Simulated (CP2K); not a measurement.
**C5H6 (2-methyl-1-buten-3-yne): SVWN5/def2-SVP**

What is the energy change on altering one bond length of C5H6 (2-methyl-1-buten-3-yne) at SVWN5/def2-SVP? 

Program for the calculation: CP2K 2026.2.

1 further run of the same task is left out (set aside as unsound or not needed).

**What was measured.**

From NIST CCCBDB, for the gas: dipole moment 0.51 D.

The runs below are set against these values where they give the same quantity.

## 1. The structure to begin with

C5H6 has 11 atoms, charge 0, and is taken as a singlet. As SMILES, `C#CC(=C)C`. The shape is that of a PBE0-D4/def2-TZVP optimisation.

Bond lengths: C1–C2 1.203 Å, C2–C3 1.426 Å, C3–C4 1.335 Å, C3–C5 1.500 Å, C1–H6 1.064 Å, C4–H7 1.084 Å, C4–H8 1.082 Å, C5–H9 1.093 Å, C5–H10 1.093 Å, C5–H11 1.090 Å. Some angles: C1–C2–C3 177.6°, C2–C3–C4 120.8°, C2–C3–C5 116.1°, C4–C3–C5 123.1°, C2–C1–H6 179.2°, C3–C4–H7 120.7°, C3–C4–H8 121.4°, C3–C5–H9 110.6°, C3–C5–H10 110.6°, C3–C5–H11 110.8°.

## 2. The energy at SVWN5/def2-SVP

mol.inp reads:

```
&FORCE_EVAL
 METHOD QS
 &DFT
  BASIS_SET_FILE_NAME ./def2_svp.basis
  POTENTIAL_FILE_NAME POTENTIAL
  &QS
   METHOD GAPW
   EPS_DEFAULT 1.0E-10
  &END QS
  &MGRID
   CUTOFF 280
   REL_CUTOFF 50
   NGRIDS 4
  &END MGRID
  ! isolated system
  &POISSON
   PERIODIC NONE
   POISSON_SOLVER MULTIPOLE
  &END POISSON
  ! self-consistent field
  &SCF
   SCF_GUESS ATOMIC
   EPS_SCF 1.0E-06
   MAX_SCF 50
   &OT
    MINIMIZER DIIS
    PRECONDITIONER FULL_SINGLE_INVERSE
   &END OT
   &OUTER_SCF
    EPS_SCF 1.0E-06
    MAX_SCF 10
   &END OUTER_SCF
  &END SCF
  ! exchange and correlation
  &XC
   &XC_FUNCTIONAL
    &LDA_X
    &END LDA_X
    &LDA_C_VWN
    &END LDA_C_VWN
   &END XC_FUNCTIONAL
  &END XC
  ! extra output
  &PRINT
   &MOMENTS
    PERIODIC F
    REFERENCE COM
    MAX_MOMENT 1
   &END MOMENTS
   &MO_CUBES
    NLUMO 1
    NHOMO -1
    WRITE_CUBE F
   &END MO_CUBES
   &LOWDIN ON
   &END LOWDIN
   &HIRSHFELD OFF
   &END HIRSHFELD
  &END PRINT
 &END DFT
 &SUBSYS
  ! box in angstrom
  &CELL
   ABC 10.7 11.7 9.5
   PERIODIC NONE
  &END CELL
  &COORD
   C      3.994300     7.387900     5.549150
   C      4.552700     6.458300     5.028450
   C      5.266400     5.384400     4.420050
   C      4.621000     4.312800     3.954650
   C      6.755900     5.542100     4.342650
   H      3.486500     8.203000     6.007650
   H      5.164500     3.497000     3.492350
   H      3.544100     4.228500     4.024950
   H      7.182000     5.662500     5.342050
   H      7.018100     6.437300     3.773150
   H      7.213500     4.674500     3.866450
  &END COORD
  &KIND C
   BASIS_SET def2-SVP
   POTENTIAL ALL
   LEBEDEV_GRID 194
   RADIAL_GRID 100
  &END KIND
  &KIND H
   BASIS_SET def2-SVP
   POTENTIAL ALL
   LEBEDEV_GRID 194
   RADIAL_GRID 100
  &END KIND
 &END SUBSYS
&END FORCE_EVAL

&GLOBAL
 PROJECT mol
 RUN_TYPE ENERGY
 PRINT_LEVEL MEDIUM
&END GLOBAL
```

On the command line:

```console
OMP_NUM_THREADS=1 cp2k.psmp -i mol.inp > mol.out 2>&1
```

Output:

```text
CP2K| version string:                                       CP2K version 2026.2
[...]
 GLOBAL| Method name                                                        CP2K
[...]
 GLOBAL| Run type                                                         ENERGY
[...]
 DFT| Spin restricted Kohn-Sham (RKS) calculation                            RKS
 DFT| Multiplicity                                                             1
[...]
 DFT| Charge                                                                   0
[...]
 FUNCTIONAL| LDA_X:
[...]
 FUNCTIONAL| LDA_C_VWN:
[...]
 QS| Method:                                                                GAPW
[...]
 QS| Density cutoff [a.u.]:                                                140.0
[...]
 QS| Relative density cutoff [a.u.]:                                        25.0
[...]
                             - Atoms:                                         11
[...]
                             - Spherical basis functions:                    100
[...]
 Number of electrons:                                                         36
[...]
     1 OT DIIS     0.80E-01    0.6     0.40333072      -178.8728808776 -1.79E+02
[...]
     4 OT DIIS     0.80E-01    0.6     0.00000064      -192.0850847298 -2.18E-11
  *** SCF run converged in     4 steps ***
[...]
  Overlap energy of the core charge distribution:               0.00007593153046
  Self energy of the core charge distribution:               -154.02657684847242
  Core Hamiltonian energy:                                    -33.65251605365270
  Hartree energy:                                              63.02732558102430
  Exchange-correlation energy:                                -11.93706537200559
[...]
                     Mulliken Population Analysis
 #  Atom  Element  Kind  Atomic population                           Net charge
       1     C        1          6.459848                             -0.459848
       2     C        1          5.623076                              0.376924
       3     C        1          6.147828                             -0.147828
       4     C        1          6.069289                             -0.069289
       5     C        1          6.055359                             -0.055359
       6     H        2          0.961155                              0.038845
       7     H        2          0.951818                              0.048182
       8     H        2          0.942751                              0.057249
       9     H        2          0.920569                              0.079431
      10     H        2          0.920556                              0.079444
      11     H        2          0.947750                              0.052250
 # Total charge                             36.000000                 -0.000000
[...]
  Dipole moment [Debye]
    X=  0.5231133E+00 Y= -0.9397798E-01 Z= -0.1032352E+00  Total=      0.5414211
[...]
 HOMO - LUMO gap [eV] :    4.304766
 ENERGY| Total FORCE_EVAL ( QS ) energy [hartree]           -192.085084729831607
[...]
```

It took 65 s on 1 thread of Arm Neoverse V1, shared host; peak memory 0.57 GiB.

## 3. The distorted shape, same level

gas.inp reads:

```
&FORCE_EVAL
  METHOD QS
  &DFT
    BASIS_SET_FILE_NAME ./def2_svp.basis
    POTENTIAL_FILE_NAME POTENTIAL
    CHARGE 0
    MULTIPLICITY 1
    # Quickstep
    &QS
      METHOD GAPW
      EPS_DEFAULT 1.0E-10
    &END QS
    # plane-wave cutoff in Ry
    &MGRID
      CUTOFF 280
      REL_CUTOFF 50
      NGRIDS 4
    &END MGRID
    &POISSON
      PERIODIC NONE
      POISSON_SOLVER MULTIPOLE
    &END POISSON
    # self-consistent field
    &SCF
      SCF_GUESS ATOMIC
      EPS_SCF 1.0E-06
      MAX_SCF 40
      &OT ON
        MINIMIZER CG
        PRECONDITIONER FULL_ALL
      &END OT
      &OUTER_SCF
        EPS_SCF 1.0E-06
        MAX_SCF 8
      &END OUTER_SCF
    &END SCF
    # functional
    &XC
      &XC_FUNCTIONAL
        &LDA_X
        &END LDA_X
        &LDA_C_VWN
        &END LDA_C_VWN
      &END XC_FUNCTIONAL
    &END XC
    &PRINT
      &MOMENTS
        PERIODIC F
        REFERENCE COM
        MAX_MOMENT 1
      &END MOMENTS
      &MO_CUBES
        NLUMO 3
        NHOMO -1
        WRITE_CUBE F
      &END MO_CUBES
      &LOWDIN ON
      &END LOWDIN
      &HIRSHFELD OFF
      &END HIRSHFELD
    &END PRINT
  &END DFT
  &SUBSYS
    # vacuum box
    &CELL
      ABC [angstrom] 11.1 12.2 9.8
      PERIODIC NONE
    &END CELL
    &COORD
      C     -1.701933     2.302525     1.327786
      C     -1.143533     1.372925     0.807086
      C     -0.073000    -0.237900    -0.105500
      C     -0.718400    -1.309500    -0.570900
      C      1.416500    -0.080200    -0.182900
      H     -2.209733     3.117625     1.786286
      H     -0.174900    -2.125300    -1.033200
      H     -1.795300    -1.393800    -0.500600
      H      1.842600     0.040200     0.816500
      H      1.678700     0.815000    -0.752400
      H      1.874100    -0.947800    -0.659100
    &END COORD
    &TOPOLOGY
      &CENTER_COORDINATES
      &END CENTER_COORDINATES
    &END TOPOLOGY
    &KIND C
      BASIS_SET def2-SVP
      POTENTIAL ALL
      LEBEDEV_GRID 194
      RADIAL_GRID 100
    &END KIND
    &KIND H
      BASIS_SET def2-SVP
      POTENTIAL ALL
      LEBEDEV_GRID 194
      RADIAL_GRID 100
    &END KIND
  &END SUBSYS
&END FORCE_EVAL

&GLOBAL
  PROJECT gas
  RUN_TYPE ENERGY
  PRINT_LEVEL MEDIUM
&END GLOBAL
```

On the command line:

```console
OMP_NUM_THREADS=1 cp2k.psmp -i gas.inp > gas.out 2>&1
```

Output, cut to the lines that bear on the results:

```text
CP2K| version string:                                       CP2K version 2026.2
[...]
 GLOBAL| Method name                                                        CP2K
[...]
 GLOBAL| Run type                                                         ENERGY
[...]
 DFT| Spin restricted Kohn-Sham (RKS) calculation                            RKS
 DFT| Multiplicity                                                             1
[...]
 DFT| Charge                                                                   0
[...]
 FUNCTIONAL| LDA_X:
[...]
 FUNCTIONAL| LDA_C_VWN:
[...]
 QS| Method:                                                                GAPW
[...]
 QS| Density cutoff [a.u.]:                                                140.0
[...]
 QS| Relative density cutoff [a.u.]:                                        25.0
[...]
                             - Atoms:                                         11
[...]
                             - Spherical basis functions:                    100
[...]
 Number of electrons:                                                         36
[...]
     1 OT CG       0.15E+00    0.7     0.31809411      -177.5287696403 -1.78E+02
[...]
     6 OT CG       0.15E+00    0.7     0.00000054      -191.9665994271 -5.25E-10
  *** SCF run converged in     6 steps ***
[...]
  Overlap energy of the core charge distribution:               0.00007530081116
  Self energy of the core charge distribution:               -154.02657684847242
  Core Hamiltonian energy:                                    -34.15593467092706
  Hartree energy:                                              63.53416969903913
  Exchange-correlation energy:                                -11.73995540443723
[...]
                     Mulliken Population Analysis
 #  Atom  Element  Kind  Atomic population                           Net charge
       1     C        1          6.347843                             -0.347843
       2     C        1          5.845932                              0.154068
       3     C        1          6.074688                             -0.074688
       4     C        1          6.102996                             -0.102996
       5     C        1          6.098155                             -0.098155
[...]
  Dipole moment [Debye]
    X=  0.1378556E+01 Y= -0.1254490E+01 Z= -0.7712962E+00  Total=      2.0171913
[...]
 HOMO - LUMO gap [eV] :    3.982837
 ENERGY| Total FORCE_EVAL ( QS ) energy [hartree]           -191.966599427083338
[...]
```

Wall time 56 s (1 thread of Arm Neoverse V1, shared host); peak memory 0.65 GiB.

## 4. Summary of results

At SVWN5/def2-SVP:

| quantity | value |
| --- | --- |
| first shape: total energy | -192.08508 Eh |
| first shape: dipole moment | 0.54 D |
| first shape: HOMO energy | -5.99 eV |
| first shape: LUMO energy | -1.69 eV |
| first shape: HOMO–LUMO gap | 4.30 eV |
| distorted shape: total energy | -191.96660 Eh |
| distorted shape: dipole moment | 2.02 D |
| distorted shape: HOMO energy | -6.46 eV |
| distorted shape: LUMO energy | -2.48 eV |
| distorted shape: HOMO–LUMO gap | 3.98 eV |
| energy change with the C2–C3 bond stretched from 1.426 to 2.139 Å | 3.224 eV |

What this shows: With the C2–C3 bond stretched from 1.426 to 2.139 Å the energy rises by 3.22 eV (74 kcal/mol). The first shape isn't relaxed at this level, so the change isn't measured from a minimum. A restricted reference can't describe the breaking bond well at this length. The measured dipole moment is 0.51 D (NIST CCCBDB); the computed value is 0.03 D (6 %) too high.
